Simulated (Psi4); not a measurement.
**HNCO (isocyanic acid): levels of theory compared**

Aim: a comparison of 4 runs (HF/STO-3G, HSE06/def2-TZVPP, wB97X-V/def2-TZVPP, MP3/def2-TZVPP) of HNCO (isocyanic acid). 

The calculation is run with Psi4 1.11.

**What is known from experiment.**

Double ionization of gaseous HNCO, studied in an effusive jet by photoelectron–photoelectron coincidence at a photon energy of 40.8 eV, sets in at 32.2 ± 0.2 eV and peaks at 32.8 ± 0.3 eV [1]. The peak is reported as the vertical energy, and is therefore the figure to set beside a calculation at the neutral geometry. With the help of a calculation, the band is assigned to the ³A″ ground state of HNCO²⁺, formed by removing one electron each from the 2a″ and 9a′ orbitals [1]. The vertical triple ionization energy is 65 ± 1 eV, derived from spectral onsets in multi-electron coincidence measurements involving C 1s hole and core–valence states [1].

Infrared bands of the monomer isolated in solid argon at 10 K lie at 3511.5 cm⁻¹ (N–H stretch, in a region containing a Fermi resonance doublet), 770.0 cm⁻¹ (HNC bend) and 573.5 cm⁻¹ (NCO bend) [4]. The antisymmetric NCO stretch is at 2259.0 cm⁻¹ [3][4]. For the N–H stretch, anharmonicity places the observed fundamental well below the harmonic frequency, and the argon matrix lowers it by roughly a further 30 cm⁻¹ from the gas-phase position.

A pure HNCO multilayer on gold at 17 K, examined by reflection–absorption infrared spectroscopy, absorbs at 2240 cm⁻¹ (N=C=O asymmetric stretch) and at 3231, 3362 and 3554 cm⁻¹, all three assigned to N–H stretching [2]. These bands belong to the molecular solid and not to the free molecule; hydrogen bonding probably accounts for the two lower N–H positions. The 3554 cm⁻¹ band lies above that of the argon-isolated monomer, which is unusual for a hydrogen-bonded N–H stretch and makes its assignment doubtful.

Sources

[1] "Double and triple ionization of isocyanic acid" (2019, arXiv:1908.11441)
[2] "Hydrogenation at low temperatures does not always lead to saturation: the case of HNCO" (2015, arXiv:1502.03282)
[3] "Structure and IR Spectroscopic Properties of HNCO Complexes with SO2 Isolated in Solid Argon" (2021, doi:10.3390/molecules26216441)
[4] "Experimental FTIR-MI and Theoretical Studies of Isocyanic Acid Aggregates" (2023, doi:10.3390/molecules28031430)

The runs below aren't set against these values.

## (1) The molecule

The species is HNCO (4 atoms), meant as a singlet with charge 0. SMILES: `N=C=O`. The N1–H4 distance was set to 2.209 Å, away from the relaxed value. At this shape a bond of the SMILES string is far longer than usual.

Bond lengths: N1–C2 1.208 Å, C2–O3 1.161 Å. Angles: N1–C2–O3 173.0°.

## (2) Energy and gradient at HF/STO-3G (run 1)

Input file chno.json:

```json
{
 "schema_name": "qcschema_input",
 "schema_version": 1,
 "molecule": {
  "schema_name": "qcschema_molecule",
  "schema_version": 2,
  "symbols": ["N", "C", "O", "H"],
  "geometry": [-1.11836827, -0.68317379, -1.74060217, -2.94630035, 0.35919914, -0.85432061, -4.83508161, 1.27458248, -0.21748291, 2.68152137, -0.78461429, -0.01360603],
  "molecular_charge": 0,
  "molecular_multiplicity": 1,
  "fix_symmetry": "c1"
 },
 "driver": "gradient",
 "model": {
  "method": "hf",
  "basis": "STO-3G"
 },
 "keywords": {
  "reference": "rhf",
  "puream": true,
  "e_convergence": 1e-09,
  "d_convergence": 1e-08,
  "scf_type": "pk",
  "scf_properties": ["MULLIKEN_CHARGES", "QUADRUPOLE", "LOWDIN_CHARGES"]
 }
}
```

The run is started by

```sh
$ psi4 --qcschema chno.json -n 1 --memory 1600MB
```

stdout:

```text
[...]
  Running in c1 symmetry.
[...]
  Nuclear repulsion =   56.547364733666996
[...]
  Multiplicity = 1
[...]
  Nalpha       = 11
  Nbeta        = 11
[...]
    Number of basis functions: 16
[...]
   @RHF iter   1:  -164.99375991366816   -1.26878e+00   3.05832e-02 DIIS/ADIIS
[...]
   @RHF iter  13:  -165.20906692517440   -1.53477e-12   9.17159e-09 DIIS
[...]
  @RHF Final Energy:  -165.20906692517440
   => Energetics <=
    Nuclear Repulsion Energy =             56.5473647336669956
    One-Electron Energy =                -338.9788624394456065
    Two-Electron Energy =                 117.2224307806042134
    Total Energy =                       -165.2090669251743975
[...]
 Multipole Moments:
 ------------------------------------------------------------------------------------
     Multipole            Electronic (a.u.)      Nuclear  (a.u.)        Total (a.u.)
 ------------------------------------------------------------------------------------
 L = 1.  Multiply by 2.5417464519 to convert [e a0] to [Debye]
 Dipole X            :         -2.0142200            2.7720549            0.7578348
 Dipole Y            :          0.5934071           -0.5506981            0.0427089
 Dipole Z            :          0.0171091            0.4359683            0.4530774
 Magnitude           :                                                    0.8839778
 L = 2.  Multiply by 1.3450342976 to convert [e a0^2] to [Debye ang]
 Quadrupole XX       :        -91.2590056           83.4520335           -7.8069721
 Quadrupole XY       :         34.0695128          -33.5076783            0.5618345
[...]
  Mulliken Charges: (a.u.)
   Center  Symbol    Alpha    Beta     Spin     Total
       1     N     3.63096  3.63096  0.00000 -0.26191
       2     C     2.84689  2.84689  0.00000  0.30622
       3     O     4.10265  4.10265  0.00000 -0.20531
       4     H     0.41950  0.41950  0.00000  0.16100
   Total alpha = 11.00000, Total beta = 11.00000, Total charge = -0.00000
  Lowdin Charges: (a.u.)
   Center  Symbol    Alpha    Beta     Spin     Total
       1     N     3.62249  3.62249  0.00000 -0.24498
       2     C     2.89695  2.89695  0.00000  0.20610
[...]
  -Total Gradient:
     Atom            X                  Y                   Z
    ------   -----------------  -----------------  -----------------
       1       -0.131575753005     0.045239110359     0.012322609826
       2       -0.038469981558     0.003671209863    -0.012921154726
       3        0.084124429202    -0.041034980997    -0.028806717563
       4        0.085921305363    -0.007875339224     0.029405262463
[...]
```

The result, in JSON:

```text
{
 "driver": "gradient",
 "model": {
  "method": "hf",
  "basis": "STO-3G"
 },
 "success": true,
 "return_result": [-0.1315757530052521, 0.04523911035897743, 0.012322609826227349, -0.03846998155821807, 0.0036712098625424384, -0.012921154726213586, 0.08412442920153718, -0.041034980997132375, -0.028806717563384293, 0.08592130536258842, -0.007875339224368658, 0.02940526246324801],
 "properties": {
  "calcinfo_nbasis": 16,
  "calcinfo_nmo": 16,
  "calcinfo_nalpha": 11,
  "calcinfo_nbeta": 11,
  "calcinfo_natom": 4,
  "nuclear_repulsion_energy": 56.547364733666996,
  "return_energy": -165.2090669251744,
  "return_gradient": [-0.1315757530052521, 0.04523911035897743, 0.012322609826227349, -0.03846998155821807, 0.0036712098625424384, -0.012921154726213586, 0.08412442920153718, -0.041034980997132375, -0.028806717563384293, 0.08592130536258842, -0.007875339224368658, 0.02940526246324801],
  "scf_one_electron_energy": -338.9788624394456,
  "scf_two_electron_energy": 117.22243078060421,
  "scf_dipole_moment": [0.7578348431455897, 0.042708941689717395, 0.45307738133092135],
  "scf_total_energy": -165.2090669251744,
  "scf_total_gradient": [-0.1315757530052521, 0.04523911035897743, 0.012322609826227349, -0.03846998155821807, 0.0036712098625424384, -0.012921154726213586, 0.08412442920153718, -0.041034980997132375, -0.028806717563384293, 0.08592130536258842, -0.007875339224368658, 0.02940526246324801],
  "scf_iterations": 13
 }
}
```

Run time: 3.3 s. Hardware: 1 thread of Intel Xeon Platinum 8259CL at 2.50GHz (Skylake/Cascade Lake), shared host; peak memory 0.18 GiB.

## (3) A single-point energy at HSE06/def2-TZVPP (run 2)

Input file calc.inp:

```
memory 1600 mb

molecule m {
  0 1
  N     -0.591815    -0.361520    -0.921087
  C     -1.559115     0.190080    -0.452087
  O     -2.558615     0.674480    -0.115087
  H      1.419000    -0.415200    -0.007200
  symmetry c1
  no_reorient
  no_com
}

set {
  basis                def2-TZVPP
  puream               true
  e_convergence        1e-09
  d_convergence        1e-08
  scf_type             pk
  dft_radial_points    99
  dft_spherical_points 590
}

e = energy("hse06")
```

The run is started by

```sh
$ psi4 -n 1 calc.inp calc.out
```

calc.out:

```text
[...]
  Running in c1 symmetry.
[...]
  Nuclear repulsion =   56.547364732361487
[...]
  Multiplicity = 1
[...]
  Nalpha       = 11
  Nbeta        = 11
[...]
    Number of basis functions: 107
[...]
   @RKS iter   1:  -167.98670673671955   -1.29681e-01   7.65217e-03 DIIS/ADIIS
[...]
   @RKS iter  15:  -168.38560775039767   -3.05533e-11   4.37994e-09 DIIS
[...]
    Orbital Energies [Eh]
    ---------------------
    Doubly Occupied:
       1A    -19.260768     2A    -14.415139     3A    -10.337179
       4A     -1.141173     5A     -0.936254     6A     -0.534434
       7A     -0.475100     8A     -0.474678     9A     -0.421810
      10A     -0.310956    11A     -0.299399
[...]
  @RKS Final Energy:  -168.38560775039767
   => Energetics <=
    Nuclear Repulsion Energy =             56.5473647323614870
    One-Electron Energy =                -340.9757167630974664
    Two-Electron Energy =                 132.2444379369503622
    DFT Exchange-Correlation Energy =     -16.2016936566120293
    Empirical Dispersion Energy =           0.0000000000000000
    VV10 Nonlocal Energy =                  0.0000000000000000
    Total Energy =                       -168.3856077503976678
[...]
 Multipole Moments:
 ------------------------------------------------------------------------------------
     Multipole            Electronic (a.u.)      Nuclear  (a.u.)        Total (a.u.)
 ------------------------------------------------------------------------------------
 L = 1.  Multiply by 2.5417464519 to convert [e a0] to [Debye]
 Dipole X            :         62.4235219          -61.5055115            0.9180105
 Dipole Y            :         -6.8066472            6.7850239           -0.0216234
 Dipole Z            :         19.4857273          -19.0636082            0.4221191
 Magnitude           :                                                    1.0106410
[...]
```

It took 59 s on 1 thread of Intel Xeon Platinum 8259CL at 2.50GHz (Skylake/Cascade Lake), shared host; peak memory 0.73 GiB.

Run 3 isn't shown in full; the table further down has it.

## (4) The energy at MP3/def2-TZVPP (run 4)

Input file chno.in:

```
memory 1600 MB

molecule {
  N     -1.11836827    -0.68317379    -1.74060217
  C     -2.94630035     0.35919914    -0.85432061
  O     -4.83508161     1.27458248    -0.21748291
  H      2.68152137    -0.78461429    -0.01360603
  units au
  symmetry c1
}

set {
  basis           def2-TZVPP
  puream          true
  e_convergence   1e-09
  d_convergence   1e-08
  scf_type        pk
  num_frozen_docc 3
  mp_type         conv
}

energy('mp3')
```

The run is started by

```sh
$ psi4 -n 1 chno.in chno.out
```

chno.out:

```text
[...]
  Running in c1 symmetry.
[...]
  Nuclear repulsion =   56.547364733666996
[...]
  Multiplicity = 1
[...]
  Nalpha       = 11
  Nbeta        = 11
[...]
    Number of basis functions: 107
[...]
   @RHF iter   1:  -167.42560488688903   -8.33259e-01   5.00247e-03 ADIIS/DIIS
[...]
   @RHF iter  14:  -167.60180406629766   -3.49587e-12   4.53576e-09 DIIS
[...]
    Orbital Energies [Eh]
    ---------------------
    Doubly Occupied:
       1A    -20.621183     2A    -15.616867     3A    -11.388169
       4A     -1.473682     5A     -1.228885     6A     -0.744717
       7A     -0.654864     8A     -0.632602     9A     -0.603950
      10A     -0.441979    11A     -0.402419
[...]
  @RHF Final Energy:  -167.60180406629766
   => Energetics <=
    Nuclear Repulsion Energy =             56.5473647336669956
    One-Electron Energy =                -340.6797033593703645
    Two-Electron Energy =                 116.5305345594057087
    Total Energy =                       -167.6018040662976603
[...]
 Multipole Moments:
 ------------------------------------------------------------------------------------
     Multipole            Electronic (a.u.)      Nuclear  (a.u.)        Total (a.u.)
 ------------------------------------------------------------------------------------
 L = 1.  Multiply by 2.5417464519 to convert [e a0] to [Debye]
 Dipole X            :         -1.5047004            2.7720549            1.2673545
 Dipole Y            :          0.4620151           -0.5506981           -0.0886830
 Dipole Z            :          0.0450974            0.4359683            0.4810657
 Magnitude           :                                                    1.3584831
[...]
	SCS-MP2 Total Energy (a.u.)        :  -168.20058651974563
	SOS-MP2 Total Energy (a.u.)        :  -168.19447967994702
[...]
	SOS-PI-MP2 Total Energy (a.u.)     :  -168.24007011176619
[...]
	MP2 Total Energy (a.u.)            :  -168.21280019934289
[...]
	SCS-MP3 Total Energy (a.u.)        :  -168.19885025343530
[...]
	MP3 Total Energy (a.u.)            :  -168.20585513410163
[...]
```

Run time: 22 s. Hardware: 1 thread of Intel Xeon Platinum 8259CL at 2.50GHz (Skylake/Cascade Lake), shared host; peak memory 1.5 GiB.

## (5) Overview of the runs

| run | level | task | integration grid | energy (Eh) | dipole moment (D) | HOMO energy (eV) | LUMO energy (eV) | wall time |
| --- | --- | --- | --- | --- | --- | --- | --- | --- |
| 1 | HF/STO-3G | gradient | – | -165.209067 | 2.25 | -7.20 | 0.54 | 3.3 s |
| 2 | HSE06/def2-TZVPP | energy | 99 radial × 590 angular | -168.385608 | 2.57 | -8.15 | -6.24 | 59 s |
| 3 | wB97X-V/def2-TZVPP | energy | 99 radial × 590 angular | -168.486259 | 2.89 | -10.87 | -3.91 | 87 s |
| 4 | MP3/def2-TZVPP | energy | – | -168.205855 | – | -10.95 | -2.91 | 22 s |

## (6) Summary of results

```
                                          quantity          value
                               run 4: total energy  -168.20586 Eh
        run 4: HOMO energy (Hartree–Fock orbitals)      -10.95 eV
        run 4: LUMO energy (Hartree–Fock orbitals)       -2.91 eV
      run 4: HOMO–LUMO gap (Hartree–Fock orbitals)        8.04 eV
run 4: correlation energy (3 core orbitals frozen)     -604.1 mEh
```

In words: Over runs 1, 2, 3 the dipole moment (its size) runs from 2.25 D (HF/STO-3G) to 2.89 D (wB97X-V/def2-TZVPP). The two ends differ in method and basis. Over runs 1, 2, 3 the HOMO–LUMO gap runs from 1.91 eV (HSE06/def2-TZVPP) to 7.74 eV (HF/STO-3G). Totals of different functionals can't be ranked against each other. In run 1 the basis is minimal, so the values are rough. In all runs a closed-shell determinant meets a far-stretched bond; if it breaks into open shells, such a determinant describes it badly, and no broken-symmetry solution was shown. All runs together took 2.9 min, the longest 87 s.
